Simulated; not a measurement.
# CH7BSi: one molecule under many settings, part 2 of 2

Gaussian basis; the settings change from run to run. Earlier steps stand in the parts before.

## (9) HF/aug-cc-pVDZ

This run has multiplicity 3.

Input file in.yaml:

```yaml
crystal:
  periodic: [false, false, false]
  atoms:
    - {symbol: B, position_ang: [-0.216279, -0.872890, -1.238163]}
    - {symbol: C, position_ang: [0.452826, -0.694453, 0.128532]}
    - {symbol: Si, position_ang: [-0.099666, 0.999903, 0.776868]}
    - {symbol: H, position_ang: [-1.316220, -1.340167, -1.323453]}
    - {symbol: H, position_ang: [0.319424, -0.480992, -2.235510]}
    - {symbol: H, position_ang: [1.544936, -0.634019, 0.104892]}
    - {symbol: H, position_ang: [0.124017, -1.397063, 0.900228]}
    - {symbol: H, position_ang: [-1.573595, 1.041799, 0.957884]}
    - {symbol: H, position_ang: [0.550734, 1.243095, 2.090669]}
    - {symbol: H, position_ang: [0.296923, 2.083687, -0.158947]}
basis:
  gaussian: {orbitals: aug-cc-pVDZ}
magnetization: {spin_polarized: true, initial_magnetization: 2}
hamiltonian: {xc: {name: HF}}
```

On the command line:

```bash
$ dft run in.yaml --threads 2 --pin off --events-out ev --progress --plain --max-ram 4352MiB
```

Log:

```text
Functional definition: HF
  name "HF"
  cite "Fock, Z. Phys. 61, 126 (1930) doi:10.1007/BF01340294"
  parent pbe
  exchange = exact_x
  correlation = 0
1470 factors; their error is unknown
mean field evaluation 1: about -9664.9967 eV, gradient 2.2e1 eV
mean field evaluation 2: about -9667.9049 eV, gradient 9.6e0 eV
mean field evaluation 4: about -9668.7717 eV, gradient 1.2e0 eV
mean field evaluation 8: about -9668.8209 eV, gradient 5.2e-2 eV
mean field evaluation 16: about -9669.1589 eV, gradient 4.0e-3 eV
mean field evaluation 32: about -9668.8494 eV, gradient 5.1e0 eV
mean field evaluation 64: about -9669.1190 eV, gradient 3.3e-1 eV
mean field evaluation 96: about -9669.2248 eV, gradient 5.5e-1 eV
mean field evaluation 128: about -9668.1759 eV, gradient 1.8e0 eV
mean field evaluation 160: about -9668.0001 eV, gradient 1.5e0 eV
mean field evaluation 192: about -9668.3931 eV, gradient 7.5e0 eV
mean field evaluation 224: about -9669.1589 eV, gradient 2.7e-3 eV
mean field -9669.27263554 eV, -355.3392152877 hartree, gradient 5.5e-6 eV, S^2 2.019922; 6 other end points of the search recorded, 0 dependent functions left out
reference -9669.27263554 eV, -355.3392152877 hartree; 17, 15 occupied and 119, 121 virtual orbitals, 1470 factors
Total energy: -9669.27263554 eV, -355.3392152877 hartree
```

Run time: 14 s. Hardware: 2 threads of Arm Neoverse V1, shared host.

⟨S²⟩ 2.020.

## (10) r2SCANh/def2-TZVP

Set apart from the defaults: charge -1, multiplicity 2, restricted open-shell orbitals, coordinates scaled by 0.96, D4 dispersion.

Input file in.yaml:

```yaml
crystal:
  periodic: [false, false, false]
  atoms:
    - {symbol: B, position_ang: [-0.207627, -0.837974, -1.188636]}
    - {symbol: C, position_ang: [0.434713, -0.666675, 0.123390]}
    - {symbol: Si, position_ang: [-0.095679, 0.959907, 0.745793]}
    - {symbol: H, position_ang: [-1.263571, -1.286561, -1.270515]}
    - {symbol: H, position_ang: [0.306647, -0.461753, -2.146089]}
    - {symbol: H, position_ang: [1.483138, -0.608658, 0.100696]}
    - {symbol: H, position_ang: [0.119057, -1.341180, 0.864218]}
    - {symbol: H, position_ang: [-1.510651, 1.000127, 0.919568]}
    - {symbol: H, position_ang: [0.528704, 1.193371, 2.007043]}
    - {symbol: H, position_ang: [0.285046, 2.000339, -0.152589]}
basis:
  gaussian: {orbitals: def2-TZVP}
total_charge: -1
magnetization: {spin_polarized: false, initial_magnetization: 1}
hamiltonian: {xc: {name: r2SCANh}, dispersion: d4}
output: {forces: true}
```

Same command.

Log:

```text
Functional definition: r2SCANh
  name "r2SCANh"
  cite "Bursch, Neugebauer, Ehlert & Grimme, J. Chem. Phys. 156, 134105 (2022) doi:10.1063/5.0086040"
  cite "Furness, Kaplan, Ning, Perdew & Sun, J. Phys. Chem. Lett. 11, 8208 (2020) doi:10.1021/acs.jpclett.0c02405"
  cite "Furness, Kaplan, Ning, Perdew & Sun, J. Phys. Chem. Lett. 11, 9248 (2020) doi:10.1021/acs.jpclett.0c03077"
  parent r2scan
  parameter a = 0.1
  parameter k0 = 0.174
  parameter k1 = 0.065
  parameter a1 = 4.9479
  exchange = (1 - a)*r2scan_x(k0 = k0, k1 = k1, a1 = a1) + a*exact_x
  correlation = r2scan_c
909 factors; their error is unknown
mean field evaluation 1: about -9697.0752 eV, gradient 4.3e1 eV
mean field evaluation 2: about -9685.5590 eV, gradient 6.8e1 eV
mean field evaluation 4: about -9702.3699 eV, gradient 2.5e0 eV
mean field evaluation 8: about -9702.3937 eV, gradient 5.3e-2 eV
mean field evaluation 16: about -9702.3958 eV, gradient 2.9e-5 eV
mean field evaluation 32: about -9702.3289 eV, gradient 3.2e0 eV
mean field -9702.39580072 eV, -356.5564691563 hartree, gradient 2.9e-5 eV, S^2 0.750000; 1 other end points of the search recorded, 0 dependent functions left out
the calculation of the forces begins
reference -9702.39581653 eV, -356.5564697375 hartree; 17, 16 occupied and 124, 125 virtual orbitals, 909 factors
Total energy: -9702.45055854 eV, -356.5584814693 hartree
Atom 0 at    -0.207627    -0.837974    -1.188636 Å, force    -0.944305    -0.428283    -2.056263 eV/Å
Atom 1 at     0.434713    -0.666675     0.123390 Å, force     0.454652     0.954704     1.719101 eV/Å
Atom 2 at    -0.095679     0.959907     0.745793 Å, force    -0.003065    -0.968963    -0.970998 eV/Å
Atom 3 at    -1.263571    -1.286561    -1.270515 Å, force    -1.494305    -0.632413    -0.139119 eV/Å
Atom 4 at     0.306647    -0.461753    -2.146089 Å, force     0.704284     0.536325    -1.368345 eV/Å
Atom 5 at     1.483138    -0.608658     0.100696 Å, force     1.766336    -0.191963     0.116791 eV/Å
Atom 6 at     0.119057    -1.341180     0.864218 Å, force    -0.225712    -1.264179     1.232635 eV/Å
Atom 7 at    -1.510651     1.000127     0.919568 Å, force    -1.268942     0.174822     0.340132 eV/Å
Atom 8 at     0.528704     1.193371     2.007043 Å, force     0.626736     0.731012     1.756640 eV/Å
Atom 9 at     0.285046     2.000339    -0.152589 Å, force     0.384322     1.088936    -0.630574 eV/Å
Dipole moment:     0.277665     0.535097     1.010567 e Å
```

It took 11 s on 2 threads of Arm Neoverse V1, shared host.

Largest force 2.303 eV/Å.

## (11) The runs in one table

```tsv
level	charge	multiplicity	geometry	functions	energy (eV)	time
wB97M-V/aug-cc-pVTZ	0	1	shaken	303	-9701.701	20 s
PBE-QIDH/6-31G*	0	1	relaxed	63	-9694.296	1.6 s
B2GP-PLYP/x2c-TZVPPall	0	1	relaxed, point charge	202	-9715.723	13 s
r2SCAN0/pcseg-2	0	1	relaxed	192	-9703.296	4.4 s
PBE0/6-31G	0	1	scaled	45	-9694.867	1 s
CAM-B3LYP/x2c-TZVPPall	0	1	relaxed	202	-9721.711	3.2 s
B3LYP/cc-pVDZ	0	1	relaxed	81	-9705.188	8.5 s
HF/aug-cc-pVDZ	0	3	relaxed	136	-9669.273	14 s
r2SCANh/def2-TZVP	-1	2	scaled	141	-9702.451	11 s
```

## (12) What came out

What follows sums up all 2 parts.

```
                                         quantity                      value
                                             runs                          9
                                         quickest            PBE0/6-31G, 1 s
                                          slowest  wB97M-V/aug-cc-pVTZ, 20 s
spread of total energies, same state and geometry                    27.4 eV
                  dipole, same state and geometry             0.90 to 0.96 D
```

**Reading.** Run time spans a factor of 20, from PBE0/6-31G to wB97M-V/aug-cc-pVTZ. The jobs differ in tasks and options as well as level. Total energies at one charge and spin differ by 27 eV between levels, so only differences within one level mean anything. Some of these runs are scalar-relativistic and others not, which shifts the totals of all-electron atoms past neon by eV; core potentials, where a basis has them, take the core out of the total altogether. At the PBE0-D4/def2-TZVP geometry and in the same state, runs without warnings or point charges leave forces up to 0.35 eV/Å (PBE-QIDH/6-31G*), against 3.1 eV/Å where the atoms were moved.
